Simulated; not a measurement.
# Chalcopyrite CdSnP2

The numbers are results of PBEsol+SOC (PAW), not measurements.

Numerical settings: plane-wave cutoff 520 eV, 8×8×8 k mesh, Fermi–Dirac smearing 0.01 eV, PAW data made under PBE.

Cell: relaxed at this level.

```yaml
volume_per_atom: 25.02 Å³/atom
bulk modulus B0: 65.1 GPa
band_gap: 0.35 eV (direct)
equilibrium_lattice_constant_a: 5.884 Å
c axis length: 11.562 Å
pressure derivative B′ of the bulk modulus: 4.7
```

Measured, for comparison: band gap 1.17 eV (temperature not stated, no zero-point or thermal correction, direct or pseudo-direct at Γ; as tabulated in Ghosh et al. (2024), arXiv:2401.16805). Computed (rounded) less measured: band gap -0.82 eV.

Note: the relaxation could not lower the start's symmetry, so the cell can be a saddle point above a distorted one; the bulk modulus comes from volumes at which shape and atoms were relaxed.

The computed numbers hold no vibrational or temperature effects.

The result took very roughly 3 core-hours.
